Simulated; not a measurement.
Chalcopyrite AgAlS₂, treated with revPBE (plane waves, PAW).

Numerical settings: plane-wave cutoff 520 eV, 8×8×8 k mesh, Fermi–Dirac smearing 0.01 eV, no spin polarisation, scalar-relativistic PAW data made under PBE.

Shape and atoms are relaxed at each volume.

The direct gap at Γ against volume; x = 100 ln(V/22.270 Å³). One gap is withheld.

```tsv
V (Å³/atom)	x	gap (eV)
21.379	-4.08	2.039
21.824	-2.02	1.979
22.270	0.00	1.922
22.715	1.98	1.869
23.161	3.92	?
```

Problem. Fit a straight line to the rows shown, give the volume deformation potential and predict the withheld gap.

Solution. Means of the 4 rows: x̄ = -1.030, ȳ = 1.9523 eV. Σ(x − x̄)(y − ȳ) = -0.5728 and Σ(x − x̄)² = 20.404, so the slope is -0.0281 eV per unit of x, and dE_g/d ln V = -2.8 eV. At x = 3.92: 1.9523 + (-0.0281) × (3.92 − (-1.030)) = 1.813 eV. The run gives 1.820 eV, 0.007 eV above the line, as the curve bends the same way over all rows.

Measured, for comparison: band gap 3.6 eV (temperature not stated, no zero-point or thermal correction, direct or pseudo-direct at Γ; as tabulated in Ghosh et al. (2024), arXiv:2401.16805).

Spin–orbit coupling is not included.

Note: the relaxed volume, 22.270 Å³/atom, lies above that of the published cell, 20.715 Å³/atom.
